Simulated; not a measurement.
We consider chalcopyrite AgInSe2, described by r²SCAN (plane waves, PAW).

Numerical settings: plane-wave cutoff 560 eV, 8×8×8 k mesh, Fermi–Dirac smearing 0.01 eV, no spin polarisation, scalar-relativistic PAW data made under PBE.

Cell (relaxed at this level):

```
AgInSe2
1.0
   -3.07424     3.07424     5.94201
    3.07424    -3.07424     5.94201
    3.07424     3.07424    -5.94201
In Ag Se
2 2 4
Direct
  0.25000   0.75000   0.50000
  0.50000   0.50000   0.00000
  0.00000   0.00000   0.00000
  0.75000   0.25000   0.50000
  0.61821   0.62500   0.49321
  0.37500   0.86821   0.99321
  0.13179   0.12500   0.50679
  0.87500   0.38179   0.00679
```

Task: Estimate the band gap and bulk modulus that the calculation returns.

Result: 
* **band gap**: 0.39 eV (on the SCF k mesh)
* **bulk modulus**: 51.0 GPa

Measured, for comparison: band gap 1.24 eV (temperature not stated, no zero-point or thermal correction, direct or pseudo-direct at Γ; as tabulated in Ghosh et al. (2024), arXiv:2401.16805).

Note: the relaxation could not lower the start's symmetry, so the cell can be a saddle point above a distorted one; the bulk modulus is −V dP/dV from two relaxed cells at ±2 % in volume.

Spin–orbit coupling is not included.

Computed values are for the static lattice.

It cost roughly 21 core-minutes of CPU time.
